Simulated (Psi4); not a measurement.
# C2H5N (N-methylmethanimine) at SVWN5/aug-cc-pVDZ, part 2 of 2

Psi4 1.11. The steps go on from the part before.

## 3. The distorted shape, same level

Input file calc.dat:

```
memory 1.6 GB

molecule mol {
  0 1
  C     -0.579027     0.787071    -0.881637
  N      0.577273     0.351871    -0.650737
  C      0.754973    -0.525529     0.475763
  H     -1.585200     0.492200    -0.173900
  H     -0.741327     1.452271    -1.729237
  H     -0.171627    -0.720729     1.035363
  H      1.167473    -1.475629     0.125663
  H      1.496373    -0.092129     1.152363
  symmetry c1
  no_reorient
  no_com
}

set globals {
  basis aug-cc-pVDZ
  puream true
  e_convergence 1e-09
  d_convergence 1e-08
  scf_type pk
  dft_radial_points 99
  dft_spherical_points 590
}

e_tot, wfn = gradient("scf", dft_functional={"name": "SVWN5", "x_functionals": {"LDA_X": {}}, "c_functionals": {"LDA_C_VWN": {}}}, return_wfn=True)
oeprop(wfn, "MAYER_INDICES", "MULLIKEN_CHARGES", "LOWDIN_CHARGES")
print_variables()
```

The run is started by

```
$ psi4 -i calc.dat -o calc.out -n 1
```

calc.out:

```text
Psi4 1.11 release

gradient() will perform analytic gradient computation.

   => Loading Basis Set <=

    Name: AUG-CC-PVDZ
    Role: ORBITAL
    Keyword: BASIS

         ---------------------------------------------------------
                                   SCF
                              RKS Reference
                        1 Threads,   1525 MiB Core
         ---------------------------------------------------------

  ==> Geometry <==

    Molecular point group: c1
    Full point group: C1

    Geometry (in Angstrom), charge = 0, multiplicity = 1:

       Center              X                  Y                   Z               Mass
    ------------   -----------------  -----------------  -----------------  -----------------
         C           -0.579027000000     0.787071000000    -0.881637000000    12.000000000000
         N            0.577273000000     0.351871000000    -0.650737000000    14.003074004430
         C            0.754973000000    -0.525529000000     0.475763000000    12.000000000000
         H           -1.585200000000     0.492200000000    -0.173900000000     1.007825032230
         H           -0.741327000000     1.452271000000    -1.729237000000     1.007825032230
         H           -0.171627000000    -0.720729000000     1.035363000000     1.007825032230
         H            1.167473000000    -1.475629000000     0.125663000000     1.007825032230
         H            1.496373000000    -0.092129000000     1.152363000000     1.007825032230

  Running in c1 symmetry.

  Rotational constants: A =      1.00811  B =      0.35022  C =      0.27297 [cm^-1]
  Rotational constants: A =  30222.44892  B =  10499.35760  C =   8183.50526 [MHz]
  Nuclear repulsion =   71.958024517231337

  Charge       = 0
  Multiplicity = 1
  Electrons    = 24
  Nalpha       = 12
  Nbeta        = 12

  ==> Algorithm <==

  SCF Algorithm Type is PK.
  DIIS enabled.
  MOM disabled.
  Fractional occupation disabled.
  Guess Type is SAD.
  Energy threshold   = 1.00e-09
  Density threshold  = 1.00e-08
  Integral threshold = 1.00e-12

  ==> Primary Basis <==

  Basis Set: AUG-CC-PVDZ
    Blend: AUG-CC-PVDZ
    Number of shells: 52
    Number of basis functions: 114
    Number of Cartesian functions: 120
    Spherical Harmonics?: true
    Max angular momentum: 2

  ==> DFT Potential <==

   => LibXC <=

    Version 7.1.2

   => Composite Functional: SVWN5 <=

    Slater exchange
    Vosko, Wilk & Nusair (VWN5)

    Deriv               =              1
    GGA                 =          FALSE
    Meta                =          FALSE

    Exchange Hybrid     =          FALSE
    MP2 Hybrid          =          FALSE

   => Exchange Functionals <=

    1.0000         XC_LDA_X

   => Correlation Functionals <=

    1.0000     XC_LDA_C_VWN

   => LibXC Density Thresholds  <==

    XC_LDA_C_VWN:  1.00E-15
    XC_LDA_X:  1.00E-15

   => Molecular Quadrature <=

    Radial Scheme          =       TREUTLER
    Pruning Scheme         =           NONE
    Nuclear Scheme         =       TREUTLER

    Blocking Scheme        =         OCTREE
    BS radius alpha        =              1
    Pruning alpha          =              1
    Radial Points          =             99
    Spherical Points       =            590
    Total Points           =         447405
    Total Blocks           =           3202
    Max Points             =            256
    Max Functions          =            114
    Weights Tolerance      =       1.00E-15

  ==> Integral Setup <==

  Using in-core PK algorithm.
   Calculation information:
      Number of atoms:                   8
      Number of AO shells:              52
      Number of primitives:            110
      Number of atomic orbitals:       120
      Number of basis functions:       114

      Integral cutoff                 1.00e-12
      Number of threads:                 1

  Performing in-core PK
  Using 42974580 doubles for integral storage.
  We computed 950006 shell quartets total.
  Whereas there are 950131 unique shell quartets.

  ==> DiskJK: Disk-Based J/K Matrices <==

    J tasked:                  Yes
    K tasked:                   No
    wK tasked:                  No
    Memory [MiB]:             1029
    Schwarz Cutoff:          1E-12

  Cached 25.0% of DFT collocation blocks in 0.090 [GiB].

  Minimum eigenvalue in the overlap matrix is 2.8225590831E-04.
  Reciprocal condition number of the overlap matrix is 2.6053544404E-05.
    Using symmetric orthogonalization.

  ==> Pre-Iterations <==

  SCF Guess: Superposition of Atomic Densities via on-the-fly atomic UHF (no occupation information).

   -------------------------
    Irrep   Nso     Nmo
   -------------------------
     A        114     114
   -------------------------
    Total     114     114
   -------------------------

  ==> Iterations <==

                        Total Energy        Delta E     RMS |[F,P]|

   @RKS iter SAD:  -132.18520921628667   -1.32185e+02   0.00000e+00
   @RKS iter   1:  -132.22698863813298   -4.17794e-02   8.44030e-03 DIIS/ADIIS
   @RKS iter   2:  -129.66664809580871    2.56034e+00   1.82394e-02 DIIS/ADIIS
   @RKS iter   3:  -132.59184631833969   -2.92520e+00   4.85953e-03 DIIS/ADIIS
   @RKS iter   4:  -132.69239079153064   -1.00544e-01   2.81523e-03 DIIS/ADIIS
   @RKS iter   5:  -132.73578912574538   -4.33983e-02   7.43970e-04 DIIS/ADIIS
   @RKS iter   6:  -132.73946664456702   -3.67752e-03   2.07859e-04 DIIS/ADIIS
   @RKS iter   7:  -132.73976895162869   -3.02307e-04   1.91398e-05 DIIS
   @RKS iter   8:  -132.73977146097712   -2.50935e-06   4.08813e-06 DIIS
   @RKS iter   9:  -132.73977157024780   -1.09271e-07   1.08661e-06 DIIS
   @RKS iter  10:  -132.73977157785467   -7.60687e-09   3.00039e-07 DIIS
   @RKS iter  11:  -132.73977157849234   -6.37669e-10   3.61724e-08 DIIS
   @RKS iter  12:  -132.73977157850078   -8.44125e-12   5.02176e-09 DIIS
  Energy and wave function converged.

  ==> Post-Iterations <==

   Electrons on quadrature grid:
      Ntotal   =   24.0000005995 ; deviation = 5.995e-07

    Orbital Energies [Eh]
    ---------------------

    Doubly Occupied:

       1A    -13.877291     2A     -9.831663     3A     -9.801936
       4A     -0.850767     5A     -0.649191     6A     -0.515217
       7A     -0.425588     8A     -0.417588     9A     -0.398916
      10A     -0.332387    11A     -0.283543    12A     -0.223302

    Virtual:

      13A     -0.063791    14A     -0.015273    15A      0.002015
      16A      0.013256    17A      0.027537    18A      0.036426
      19A      0.044967    20A      0.065631    21A      0.075150
      22A      0.086089    23A      0.092528    24A      0.096280
      25A      0.102057    26A      0.107208    27A      0.130212
      28A      0.132112    29A      0.139987    30A      0.153112
      31A      0.167286    32A      0.177815    33A      0.225252
      34A      0.230826    35A      0.231173    36A      0.264049
      37A      0.288850    38A      0.290124    39A      0.306873
      40A      0.320070    41A      0.327637    42A      0.335342
      43A      0.350605    44A      0.382019    45A      0.398275
      46A      0.407674    47A      0.419276    48A      0.424880
      49A      0.427128    50A      0.448499    51A      0.476056
      52A      0.476513    53A      0.495096    54A      0.510615
      55A      0.516107    56A      0.536773    57A      0.545795
      58A      0.553923    59A      0.585676    60A      0.599213
      61A      0.615443    62A      0.654230    63A      0.656515
      64A      0.681609    65A      0.745021    66A      0.767482
      67A      0.770731    68A      0.791315    69A      0.833823
      70A      0.877455    71A      0.908957    72A      0.977597
      73A      0.981754    74A      1.132261    75A      1.133386
      76A      1.147206    77A      1.287777    78A      1.313611
      79A      1.328888    80A      1.345701    81A      1.379775
      82A      1.425627    83A      1.449590    84A      1.462133
      85A      1.510792    86A      1.563822    87A      1.585756
      88A      1.639367    89A      1.706207    90A      1.713956
      91A      1.732119    92A      1.799990    93A      1.805813
      94A      1.843163    95A      1.858627    96A      1.878510
      97A      1.914891    98A      1.928690    99A      2.039782
     100A      2.061558   101A      2.138280   102A      2.202515
     103A      2.239803   104A      2.312390   105A      2.322257
     106A      2.399416   107A      2.447946   108A      2.503980
     109A      2.543463   110A      2.549040   111A      2.604048
     112A      2.808605   113A      2.911102   114A      3.000626

    Final Occupation by Irrep:
              A
    DOCC [    12 ]
    NA   [    12 ]
    NB   [    12 ]

  @RKS Final Energy:  -132.73977157850078

   => Energetics <=

    Nuclear Repulsion Energy =             71.9580245172313369
    One-Electron Energy =                -321.6730536703325924
    Two-Electron Energy =                 135.2603631463578608
    DFT Exchange-Correlation Energy =     -18.2851055717573843
    Empirical Dispersion Energy =           0.0000000000000000
    VV10 Nonlocal Energy =                  0.0000000000000000
    Total Energy =                       -132.7397715785007790

Computation Completed

Properties will be evaluated at   0.000000,   0.000000,   0.000000 [a0]

Properties computed using the SCF density matrix

 Multipole Moments:

 ------------------------------------------------------------------------------------
     Multipole            Electronic (a.u.)      Nuclear  (a.u.)        Total (a.u.)
 ------------------------------------------------------------------------------------

 L = 1.  Multiply by 2.5417464519 to convert [e a0] to [Debye]
 Dipole X            :        -10.3038890            9.9442661           -0.3596229
 Dipole Y            :         -7.1126929            6.9699392           -0.1427537
 Dipole Z            :         12.7358529          -12.4346833            0.3011696
 Magnitude           :                                                    0.4903166

 ------------------------------------------------------------------------------------

	total time  =         21 seconds =       0.35 minutes

         ------------------------------------------------------------
                                   SCF GRAD
         ------------------------------------------------------------

  ==> Geometry <==

    Molecular point group: c1
    Full point group: C1

    Geometry (in Angstrom), charge = 0, multiplicity = 1:

       Center              X                  Y                   Z               Mass
    ------------   -----------------  -----------------  -----------------  -----------------
         C           -0.579027000000     0.787071000000    -0.881637000000    12.000000000000
         N            0.577273000000     0.351871000000    -0.650737000000    14.003074004430
         C            0.754973000000    -0.525529000000     0.475763000000    12.000000000000
         H           -1.585200000000     0.492200000000    -0.173900000000     1.007825032230
         H           -0.741327000000     1.452271000000    -1.729237000000     1.007825032230
         H           -0.171627000000    -0.720729000000     1.035363000000     1.007825032230
         H            1.167473000000    -1.475629000000     0.125663000000     1.007825032230
         H            1.496373000000    -0.092129000000     1.152363000000     1.007825032230

  Nuclear repulsion =   71.958024517231337

  ==> Basis Set <==

  Basis Set: AUG-CC-PVDZ
    Blend: AUG-CC-PVDZ
    Number of shells: 52
    Number of basis functions: 114
    Number of Cartesian functions: 120
    Spherical Harmonics?: true
    Max angular momentum: 2

  ==> DirectJKGrad: Integral-Direct SCF Gradients <==

    Gradient:                    1
    J tasked:                  Yes
    K tasked:                   No
    wK tasked:                  No
    Integrals threads:           1
    Schwarz Cutoff:          1E-12

  ==> DFT Potential <==

   => LibXC <=

    Version 7.1.2

   => Composite Functional: SVWN5 <=

    Slater exchange
    Vosko, Wilk & Nusair (VWN5)

    Deriv               =              1
    GGA                 =          FALSE
    Meta                =          FALSE

    Exchange Hybrid     =          FALSE
    MP2 Hybrid          =          FALSE

   => Exchange Functionals <=

    1.0000         XC_LDA_X

   => Correlation Functionals <=

    1.0000     XC_LDA_C_VWN

   => LibXC Density Thresholds  <==

    XC_LDA_C_VWN:  1.00E-15
    XC_LDA_X:  1.00E-15

   => Molecular Quadrature <=

    Radial Scheme          =       TREUTLER
    Pruning Scheme         =           NONE
    Nuclear Scheme         =       TREUTLER

    Blocking Scheme        =         OCTREE
    BS radius alpha        =              1
    Pruning alpha          =              1
    Radial Points          =             99
    Spherical Points       =            590
    Total Points           =         447405
    Total Blocks           =           3202
    Max Points             =            256
    Max Functions          =            114
    Weights Tolerance      =       1.00E-15

  -Total Gradient:
     Atom            X                  Y                   Z
    ------   -----------------  -----------------  -----------------
       1        0.045059380693     0.012967445180    -0.031427644642
       2       -0.004757491948     0.007982170990    -0.009178828707
       3       -0.000233169012    -0.008184433350     0.011016051273
       4       -0.042528416970    -0.011646395316     0.028801875927
       5        0.004137907739    -0.006873474307     0.007974754849
       6        0.010570720219     0.000765385182    -0.004355267426
       7       -0.004605608054     0.008932946768     0.003357930501
       8       -0.007643576188    -0.003946673823    -0.006184726103

	total time  =          9 seconds =       0.15 minutes

Properties will be evaluated at   0.000000,   0.000000,   0.000000 [a0]
OEProp: No title given, name of density matrix used for the following properties is 'SCF density'
  Mulliken Charges: (a.u.)
   Center  Symbol    Alpha    Beta     Spin     Total
       1     C     2.88348  2.88348  0.00000  0.23305
       2     N     3.51176  3.51176  0.00000 -0.02353
       3     C     2.58317  2.58317  0.00000  0.83366
       4     H     0.50100  0.50100  0.00000 -0.00200
       5     H     0.68340  0.68340  0.00000 -0.36680
       6     H     0.61475  0.61475  0.00000 -0.22950
       7     H     0.61086  0.61086  0.00000 -0.22172
       8     H     0.61158  0.61158  0.00000 -0.22316

   Total alpha = 12.00000, Total beta = 12.00000, Total charge =  0.00000

  Lowdin Charges: (a.u.)
   Center  Symbol    Alpha    Beta     Spin     Total
       1     C     2.98307  2.98307  0.00000  0.03386
       2     N     3.51332  3.51332  0.00000 -0.02664
       3     C     2.97855  2.97855  0.00000  0.04290
       4     H     0.47531  0.47531  0.00000  0.04939
       5     H     0.52381  0.52381  0.00000 -0.04762
       6     H     0.51345  0.51345  0.00000 -0.02690
       7     H     0.50620  0.50620  0.00000 -0.01239
       8     H     0.50630  0.50630  0.00000 -0.01260

  Total alpha = 12.00000, Total beta = 12.00000, Total charge = -0.00000

  Mayer Bond Indices:

  Irrep: 1 Size: 8 x 8

                 1                   2                   3                   4                   5

    1     0.00000000000000     1.92865597158024    -0.06300724607773     0.79310757600537     0.95485748406372
    2     1.92865597158024     0.00000000000000     1.01545594854638     0.04876623634811    -0.01184221746632
    3    -0.06300724607773     1.01545594854638     0.00000000000000     0.01831169251201     0.00708335712622
    4     0.79310757600537     0.04876623634811     0.01831169251201     0.00000000000000    -0.11583644523951
    5     0.95485748406372    -0.01184221746632     0.00708335712622    -0.11583644523951     0.00000000000000
    6    -0.00376210845505     0.03494079334161     0.89009852888490     0.08920360276478    -0.02606209369826
    7     0.01607219185139     0.02696798214103     0.90040854302758    -0.00056713737008     0.00408968938285
    8     0.01562895870014     0.02587920181996     0.90121950257121    -0.00060836745817     0.00421469627064

                 6                   7                   8

    1    -0.00376210845505     0.01607219185139     0.01562895870014
    2     0.03494079334161     0.02696798214103     0.02587920181996
    3     0.89009852888490     0.90040854302758     0.90121950257121
    4     0.08920360276478    -0.00056713737008    -0.00060836745817
    5    -0.02606209369826     0.00408968938285     0.00421469627064
    6     0.00000000000000    -0.06814353171607    -0.06866573530870
    7    -0.06814353171607     0.00000000000000    -0.06692495395508
    8    -0.06866573530870    -0.06692495395508     0.00000000000000

  Atomic Valences:

 #  #
 Irrep: 1
      1:    3.641552827668085
      2:    3.068823916311014
      3:    3.669570326590569
      4:    0.832377157562520
      5:    0.816504470439338
      6:    0.847609455813210
      7:    0.811902783361619
      8:    0.810743302639998

  Variable Map:
  ----------------------------------------------------------------------------
  "CURRENT ENERGY"              =>    -132.739771578501
  "CURRENT REFERENCE ENERGY"    =>    -132.739771578501
  "DD SOLVATION ENERGY"         =>       0.000000000000
  "DFT FUNCTIONAL TOTAL ENERGY" =>    -132.739771578501
  "DFT TOTAL ENERGY"            =>    -132.739771578501
  "DFT VV10 ENERGY"             =>       0.000000000000
  "DFT XC ENERGY"               =>     -18.285105571757
  "GRID ELECTRONS ALPHA"        =>      12.000000299763
  "GRID ELECTRONS BETA"         =>      12.000000299763
  "GRID ELECTRONS TOTAL"        =>      24.000000599527
  "NUCLEAR REPULSION ENERGY"    =>      71.958024517231
  "ONE-ELECTRON ENERGY"         =>    -321.673053670333
  "PCM POLARIZATION ENERGY"     =>       0.000000000000
  "PE ENERGY"                   =>       0.000000000000
  "SCF ITERATION ENERGY"        =>    -132.739771578501
  "SCF ITERATIONS"              =>      12.000000000000
  "SCF TOTAL ENERGY"            =>    -132.739771578501
  "TWO-ELECTRON ENERGY"         =>     135.260363146358
  "XC GRID RADIAL POINTS"       =>      99.000000000000
  "XC GRID SPHERICAL POINTS"    =>     590.000000000000
  "XC GRID TOTAL POINTS"        =>  447405.000000000000

  Array Variable Map:
  ----------------------------------------------------------------------------
  "CURRENT DIPOLE"              =>      -0.359622933245 ... 0.301169617449 1 by 3
  "CURRENT GRADIENT"            =>       0.045059380693 ... -0.006184726103 8 by 3
  "DFT TOTAL GRADIENT"          =>       0.045059380693 ... -0.006184726103 8 by 3
  "SCF DIPOLE"                  =>      -0.359622933245 ... 0.301169617449 1 by 3
  "SCF TOTAL ENERGIES"          =>    -132.185209216287 ... -132.739771578501 1 by 13
  "SCF TOTAL GRADIENT"          =>       0.045059380693 ... -0.006184726103 8 by 3

    Psi4 run time: 0:00:30.11
```

Run time: 31 s. Hardware: 1 thread of AMD EPYC 7B13 (Zen 3), shared host; peak memory 0.67 GiB.

## 4. Summary of results

This closing draws on all 2 parts.

At SVWN5/aug-cc-pVDZ:

| quantity | value |
| --- | --- |
| first shape: total energy | -132.74781 Eh |
| first shape: dipole moment | 1.45 D |
| first shape: HOMO energy | -5.96 eV |
| first shape: LUMO energy | -1.72 eV |
| first shape: HOMO–LUMO gap | 4.24 eV |
| first shape: largest force on an atom | 0.953 eV/Å |
| distorted shape: total energy | -132.73977 Eh |
| distorted shape: dipole moment | 1.25 D |
| distorted shape: HOMO energy | -6.08 eV |
| distorted shape: LUMO energy | -1.74 eV |
| distorted shape: HOMO–LUMO gap | 4.34 eV |
| distorted shape: largest force on an atom | 2.903 eV/Å |
| energy change with the C1–H4 bond stretched from 1.100 to 1.265 Å | 0.219 eV |

With the C1–H4 bond stretched from 1.100 to 1.265 Å the energy rises by 0.22 eV (21.1 kJ/mol). The first shape isn't relaxed at this level, so the change isn't measured from a minimum. The largest force (first shape) is 0.95 eV/Å: the shape isn't a stationary point for this species at this level. The measured dipole moment is 1.53 D (NIST CCCBDB); the computed value is 0.08 D (5 %) too low. Mulliken charges (distorted shape) run from -0.37 on H5 to +0.83 on C3; in a basis this large or diffuse they mean little.
